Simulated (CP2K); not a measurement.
**B3LYP/def2-SVPD run of CHCl2F (dichlorofluoromethane)**

What is the energy change on altering one bond length of CHCl2F (dichlorofluoromethane) at B3LYP/def2-SVPD? 

The calculation is run with CP2K 2026.2.

**Measured values to compare with.**

NIST CCCBDB quotes, for the gas: dipole moment 1.29 D.

The results are compared with them further down.

## Step 1: The system as given

CHCl2F has 5 atoms, charge 0, and is taken as a singlet. As SMILES, `FC(Cl)Cl`. The coordinates come from a PBE0-D4/def2-TZVP relaxation.

Bond lengths: F1–C2 1.340 Å, C2–Cl3 1.759 Å, C2–Cl4 1.759 Å, C2–H5 1.088 Å. Angles: F1–C2–Cl3 109.4°, F1–C2–Cl4 109.4°, Cl3–C2–Cl4 111.6°, F1–C2–H5 109.7°, Cl3–C2–H5 108.4°, Cl4–C2–H5 108.4°.

## Step 2: The energy at B3LYP/def2-SVPD

Input file calc.inp:

```
&GLOBAL
  PROJECT calc
  RUN_TYPE ENERGY
  PRINT_LEVEL MEDIUM
&END GLOBAL
&FORCE_EVAL
  METHOD QS
  &DFT
    BASIS_SET_FILE_NAME ./def2_svpd.basis
    POTENTIAL_FILE_NAME POTENTIAL
    CHARGE 0
    MULTIPLICITY 1
    &QS
      METHOD GAPW
      EPS_DEFAULT 1.0E-10
    &END QS
    &MGRID
      CUTOFF 280
      REL_CUTOFF 50
      NGRIDS 4
    &END MGRID
    # cluster boundary conditions
    &POISSON
      PERIODIC NONE
      POISSON_SOLVER MULTIPOLE
    &END POISSON
    # self-consistent field
    &SCF
      SCF_GUESS ATOMIC
      EPS_SCF 1.0E-07
      MAX_SCF 80
      ADDED_MOS 10
      &DIAGONALIZATION
        ALGORITHM STANDARD
      &END DIAGONALIZATION
      &MIXING
        METHOD DIRECT_P_MIXING
        ALPHA 0.4
      &END MIXING
    &END SCF
    # functional
    &XC
      &XC_FUNCTIONAL
        &HYB_GGA_XC_B3LYP
        &END HYB_GGA_XC_B3LYP
      &END XC_FUNCTIONAL
      # exact exchange
      &HF
        FRACTION 0.2
        &SCREENING
          EPS_SCHWARZ 1.0E-10
          SCREEN_ON_INITIAL_P F
        &END SCREENING
        &INTERACTION_POTENTIAL
          POTENTIAL_TYPE COULOMB
        &END INTERACTION_POTENTIAL
        &MEMORY
          MAX_MEMORY 1050
        &END MEMORY
      &END HF
    &END XC
    &PRINT
      &MOMENTS
        PERIODIC F
        REFERENCE COM
        MAX_MOMENT 1
      &END MOMENTS
      &MO ON
        ENERGIES T
        OCCUPATION_NUMBERS T
        NDIGITS 6
        &EACH
          QS_SCF 0
        &END EACH
        ADD_LAST NUMERIC
      &END MO
      &LOWDIN ON
      &END LOWDIN
      &HIRSHFELD OFF
      &END HIRSHFELD
    &END PRINT
  &END DFT
  &SUBSYS
    &CELL
      ABC [angstrom] 11.2 10.6 11
      PERIODIC NONE
    &END CELL
    &COORD
      F     -0.590600     0.132500     1.230400
      C      0.006400     0.099400     0.030700
      Cl     1.459900    -0.886800     0.126900
      Cl    -1.120400    -0.525200    -1.167100
      H      0.294600     1.106400    -0.262500
    &END COORD
    &TOPOLOGY
      &CENTER_COORDINATES
      &END CENTER_COORDINATES
    &END TOPOLOGY
    &KIND F
      BASIS_SET def2-SVPD
      POTENTIAL ALL
      LEBEDEV_GRID 194
      RADIAL_GRID 100
    &END KIND
    &KIND C
      BASIS_SET def2-SVPD
      POTENTIAL ALL
      LEBEDEV_GRID 194
      RADIAL_GRID 100
    &END KIND
    &KIND Cl
      BASIS_SET def2-SVPD
      POTENTIAL ALL
      LEBEDEV_GRID 194
      RADIAL_GRID 100
    &END KIND
    &KIND H
      BASIS_SET def2-SVPD
      POTENTIAL ALL
      LEBEDEV_GRID 194
      RADIAL_GRID 100
    &END KIND
  &END SUBSYS
&END FORCE_EVAL
```

Command:

```
$ OMP_NUM_THREADS=1 cp2k.psmp -i calc.inp > calc.out 2>&1
```

Output:

```text
CP2K| version string:                                       CP2K version 2026.2
[...]
 GLOBAL| Method name                                                        CP2K
[...]
 GLOBAL| Run type                                                         ENERGY
[...]
 DFT| Spin restricted Kohn-Sham (RKS) calculation                            RKS
 DFT| Multiplicity                                                             1
[...]
 DFT| Charge                                                                   0
[...]
 FUNCTIONAL| HYB_GGA_XC_B3LYP:
[...]
 QS| Method:                                                                GAPW
[...]
 QS| Density cutoff [a.u.]:                                                140.0
[...]
 QS| Relative density cutoff [a.u.]:                                        25.0
[...]
                             - Atoms:                                          5
[...]
                             - Spherical basis functions:                    105
[...]
 Number of electrons:                                                         50
[...]
     1 P_Mix/Diag. 0.40E+00    7.4     0.68641226     -1059.2196248063 -1.06E+03
[...]
    14 DIIS/Diag.  0.92E-07    2.2     0.00000006     -1058.5918874749 -4.55E-13
  *** SCF run converged in    14 steps ***
[...]
  Overlap energy of the core charge distribution:               0.00000098817666
  Self energy of the core charge distribution:               -532.77146305613724
  Core Hamiltonian energy:                                   -542.36479380491573
  Hartree energy:                                             130.37081786141212
  Exchange-correlation energy:                                -11.40947772926274
  Hartree-Fock Exchange energy:                               -14.11798791362550
[...]
                     Mulliken Population Analysis
 #  Atom  Element  Kind  Atomic population                           Net charge
       1     F        1          9.348340                             -0.348340
       2     C        2          5.124714                              0.875286
       3     Cl       3         17.276091                             -0.276091
       4     Cl       3         17.276098                             -0.276098
       5     H        4          0.974756                              0.025244
 # Total charge                             50.000000                  0.000000
[...]
  Dipole moment [Debye]
    X=  0.4173464E+00 Y=  0.1099930E+01 Z= -0.5213639E+00  Total=      1.2867962
 ENERGY| Total FORCE_EVAL ( QS ) energy [hartree]          -1058.591887474885652
[...]
```

It took 38 s on 1 thread of Arm Neoverse V1, shared host; peak memory 0.81 GiB.

## Step 3: The distorted shape, same level

Input file mol.inp:

```
&GLOBAL
    PROJECT mol
    RUN_TYPE ENERGY
    PRINT_LEVEL MEDIUM
&END GLOBAL

&FORCE_EVAL
    METHOD Quickstep
    &DFT
        BASIS_SET_FILE_NAME ./def2_svpd.basis
        POTENTIAL_FILE_NAME POTENTIAL
        CHARGE 0
        MULTIPLICITY 1
        &QS
            METHOD GAPW
            EPS_DEFAULT 1.0E-10
        &END QS
        &MGRID
            CUTOFF 280
            REL_CUTOFF 50
            NGRIDS 4
        &END MGRID
        &POISSON
            PERIODIC NONE
            POISSON_SOLVER MULTIPOLE
        &END POISSON
        &SCF
            SCF_GUESS ATOMIC
            EPS_SCF 1.0E-07
            MAX_SCF 150
            ADDED_MOS 10
            &DIAGONALIZATION
                ALGORITHM STANDARD
            &END DIAGONALIZATION
            &MIXING
                METHOD DIRECT_P_MIXING
                ALPHA 0.4
            &END MIXING
        &END SCF
        &XC
            &XC_FUNCTIONAL
                &HYB_GGA_XC_B3LYP
                &END HYB_GGA_XC_B3LYP
            &END XC_FUNCTIONAL
            &HF
                FRACTION 0.2
                &SCREENING
                    EPS_SCHWARZ 1.0E-10
                    SCREEN_ON_INITIAL_P F
                &END SCREENING
                &INTERACTION_POTENTIAL
                    POTENTIAL_TYPE COULOMB
                &END INTERACTION_POTENTIAL
                &MEMORY
                    MAX_MEMORY 1050
                &END MEMORY
            &END HF
        &END XC
        &PRINT
            &MOMENTS
                PERIODIC F
                REFERENCE COM
                MAX_MOMENT 1
            &END MOMENTS
            &MO ON
                ENERGIES T
                OCCUPATION_NUMBERS T
                NDIGITS 6
                &EACH
                    QS_SCF 0
                &END EACH
                ADD_LAST NUMERIC
            &END MO
            &LOWDIN ON
            &END LOWDIN
            &HIRSHFELD OFF
            &END HIRSHFELD
        &END PRINT
    &END DFT
    &SUBSYS
        &CELL
            ABC [angstrom] 11.2 10.6 11.6
            PERIODIC NONE
        &END CELL
        &COORD
            F      4.541134     5.339251     7.298692
            C      5.436650     5.289600     5.499108
            Cl     6.890150     4.303400     5.595308
            Cl     4.309850     4.665000     4.301308
            H      5.724850     6.296600     5.205908
        &END COORD
        &KIND F
            BASIS_SET def2-SVPD
            POTENTIAL ALL
            LEBEDEV_GRID 194
            RADIAL_GRID 100
        &END KIND
        &KIND C
            BASIS_SET def2-SVPD
            POTENTIAL ALL
            LEBEDEV_GRID 194
            RADIAL_GRID 100
        &END KIND
        &KIND Cl
            BASIS_SET def2-SVPD
            POTENTIAL ALL
            LEBEDEV_GRID 194
            RADIAL_GRID 100
        &END KIND
        &KIND H
            BASIS_SET def2-SVPD
            POTENTIAL ALL
            LEBEDEV_GRID 194
            RADIAL_GRID 100
        &END KIND
    &END SUBSYS
&END FORCE_EVAL
```

Command:

```
$ OMP_NUM_THREADS=1 cp2k.psmp -i mol.inp > mol.out 2>&1
```

Output:

```text
CP2K| version string:                                       CP2K version 2026.2
[...]
 GLOBAL| Method name                                                        CP2K
[...]
 GLOBAL| Run type                                                         ENERGY
[...]
 DFT| Spin restricted Kohn-Sham (RKS) calculation                            RKS
 DFT| Multiplicity                                                             1
[...]
 DFT| Charge                                                                   0
[...]
 FUNCTIONAL| HYB_GGA_XC_B3LYP:
[...]
 QS| Method:                                                                GAPW
[...]
 QS| Density cutoff [a.u.]:                                                140.0
[...]
 QS| Relative density cutoff [a.u.]:                                        25.0
[...]
                             - Atoms:                                          5
[...]
                             - Spherical basis functions:                    105
[...]
 Number of electrons:                                                         50
[...]
     1 P_Mix/Diag. 0.40E+00    7.3     0.61509073     -1058.7593815256 -1.06E+03
[...]
    17 DIIS/Diag.  0.48E-07    2.2     0.00000003     -1058.5015077760  1.59E-12
  *** SCF run converged in    17 steps ***
[...]
  Overlap energy of the core charge distribution:               0.00000097205149
  Self energy of the core charge distribution:               -532.77146305613724
  Core Hamiltonian energy:                                   -542.94977981894419
  Hartree energy:                                             131.02362918387041
  Exchange-correlation energy:                                -11.29545769906972
  Hartree-Fock Exchange energy:                               -14.06779907038439
[...]
                     Mulliken Population Analysis
 #  Atom  Element  Kind  Atomic population                           Net charge
       1     F        1          9.423246                             -0.423246
       2     C        2          5.328182                              0.671818
       3     Cl       3         17.174648                             -0.174648
       4     Cl       3         17.174589                             -0.174589
       5     H        4          0.899335                              0.100665
 # Total charge                             50.000000                 -0.000000
[...]
  Dipole moment [Debye]
    X=  0.1781788E+01 Y=  0.3090819E+00 Z= -0.3457404E+01  Total=      3.9017874
 ENERGY| Total FORCE_EVAL ( QS ) energy [hartree]          -1058.501507776047447
[...]
```

Wall time 44 s (1 thread of Arm Neoverse V1, shared host); peak memory 0.81 GiB.

## Step 4: Summary of results

Level: B3LYP/def2-SVPD.

| quantity | value |
| --- | --- |
| first shape: total energy | -1058.59189 Eh |
| first shape: dipole moment | 1.29 D |
| first shape: HOMO energy | -8.98 eV |
| first shape: LUMO energy | -0.79 eV |
| first shape: HOMO–LUMO gap | 8.19 eV |
| distorted shape: total energy | -1058.50151 Eh |
| distorted shape: dipole moment | 3.90 D |
| distorted shape: HOMO energy | -9.50 eV |
| distorted shape: LUMO energy | -4.19 eV |
| distorted shape: HOMO–LUMO gap | 5.31 eV |
| energy change with the F1–C2 bond stretched from 1.340 to 2.011 Å | 2.459 eV |

**Reading.** With the F1–C2 bond stretched from 1.340 to 2.011 Å the energy rises by 2.46 eV (57 kcal/mol). The first shape isn't relaxed at this level, so the change isn't measured from a minimum. The measured dipole moment is 1.29 D (NIST CCCBDB); the computed value is within 0.01 D.
